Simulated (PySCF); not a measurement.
# CH3N (methanimine) at TPSS/cc-pVTZ

What is the energy change on altering one bond length of CH3N (methanimine) at TPSS/cc-pVTZ? 

The results are computed with PySCF 2.14.0.

2 further runs of the same task are left out: 2 set aside as unsound or not needed.

**The experiment to reproduce.**

NIST CCCBDB quotes, for the gas: dipole moment 2 D.

How close the calculation comes is told below.

## (1) The structure to begin with

The species is CH3N (5 atoms), meant as a singlet with charge 0. As SMILES, `C=N`. Geometry: relaxed at PBE0-D4/def2-TZVP.

Bond lengths: C1–N2 1.261 Å, C1–H3 1.096 Å, C1–H4 1.092 Å, N2–H5 1.021 Å. Angles: C1–N2–H5 111.0°, N2–C1–H3 124.9°, N2–C1–H4 118.8°, H3–C1–H4 116.3°.

## (2) The energy at TPSS/cc-pVTZ

input.py reads:

```python
# C=N
from pyscf import gto, dft

mol = gto.M(
    atom='''
C     -0.037200    -0.386500     0.038000
N      0.623200     0.654300    -0.225900
H     -1.090200    -0.400600     0.342700
H      0.457500    -1.356900    -0.036200
H      0.046700     1.489800    -0.118600
''',
    basis='cc-pvtz',
    max_memory=1860,
    verbose=4,
)

mf = dft.RKS(mol, xc='tpss')
mf.conv_tol = 1e-10
mf.grids.level = 5
mf.kernel()
if not mf.converged:
    mf = mf.newton().run(mf.mo_coeff, mf.mo_occ)

energy = mf.e_tot
print(f'total energy: {energy:.8f} hartree')
```

Started as:

```console
$ OMP_NUM_THREADS=1 python input.py
```

Log:

```text
PySCF version 2.14.0

[... 72 lines left out ...]
converged SCF energy = -94.6801057937373
total energy: -94.68010579 hartree
```

Wall time 15 s (1 thread of Intel Xeon Platinum 8488C (Sapphire Rapids), shared host); peak memory 0.55 GiB.

## (3) The distorted shape

job.py reads:

```python
from pyscf import gto, dft

system = gto.Mole()
system.atom = [
    ('C', (-0.235299, -0.698706, 0.117161)),
    ('N', (0.623200, 0.654300, -0.225900)),
    ('H', (-1.288299, -0.712806, 0.421861)),
    ('H', (0.259401, -1.669106, 0.042961)),
    ('H', (0.046700, 1.489800, -0.118600)),
]
system.basis = 'cc-pvtz'
system.max_memory = 1860
system.verbose = 4
system.charge = 0
system.build()

mf = dft.RKS(system, xc='tpss')
mf.grids.level = 5
mf.conv_tol = 1e-10
mf.kernel()
if not mf.converged:
    mf = mf.newton().run(mf.mo_coeff, mf.mo_occ)

e_final = mf.e_tot
print(f'total energy: {e_final:.8f} hartree')
```

Started as:

```console
$ OMP_NUM_THREADS=1 python job.py
```

Log:

```text
PySCF version 2.14.0

[... 74 lines left out ...]
converged SCF energy = -94.5946330975068
total energy: -94.59463310 hartree
```

Wall time 15 s (1 thread of Intel Xeon Platinum 8488C (Sapphire Rapids), shared host); peak memory 0.55 GiB.

## (4) Summary of results

Level: TPSS/cc-pVTZ.

```
                                                         quantity         value
                                        first shape: total energy  -94.68011 Eh
                                       first shape: dipole moment        1.86 D
                                         first shape: HOMO energy      -6.32 eV
                                         first shape: LUMO energy      -1.31 eV
                                       first shape: HOMO–LUMO gap       5.01 eV
                                    distorted shape: total energy  -94.59463 Eh
                                   distorted shape: dipole moment        2.16 D
                                     distorted shape: HOMO energy      -6.74 eV
                                     distorted shape: LUMO energy      -3.29 eV
                                   distorted shape: HOMO–LUMO gap       3.45 eV
energy change with the C1–N2 bond stretched from 1.261 to 1.639 Å      2.326 eV
```

What this shows: With the C1–N2 bond stretched from 1.261 to 1.639 Å the energy rises by 2.33 eV (224 kJ/mol). The first shape isn't relaxed at this level, so the change isn't measured from a minimum. The measured dipole moment is 2.00 D (NIST CCCBDB); the computed value is 0.14 D (7 %) too low.
